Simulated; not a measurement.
PtSe2 (CdI2 type): measured values beside static-lattice DFT from the program (plane waves, PAW), each functional on its own relaxed cell.

Basis and source of the measured values:
- a, c: temperature not stated; as given in Torbjörn Björkman, The Journal of Chemical Physics (2014), arXiv:1406.2436
- gap: semimetal, ARPES; temperature not stated; as given in Two-dimensional noble-metal chalcogenides and phosphochalcogenides, Angew. Chem. Int. Ed. (2020), anie201914886, PMC7463173

| quantity | measured | LDA |
|---|---|---|
| a (Å) | 3.727 | 3.743 |
| c (Å) | 5.074 | 4.755 |
| gap (eV) | 0.00 | 0.00 |

Where the basis is not the static lattice, differences also hold thermal and zero-point effects, which the calculations leave out.

Weakly bound layers, chains or molecules computed without a dispersion correction, so cells and soft constants are ill determined: PtSe2, CdI2 type. The cell was relaxed under the symmetry of its start. Rows with no word on spin ran without spin polarisation. Scalar-relativistic: spin–orbit coupling is off unless named, which matters more the heavier the elements.

Potentials: the later of the program's two PAW sets.

The program is a plane-wave DFT code.
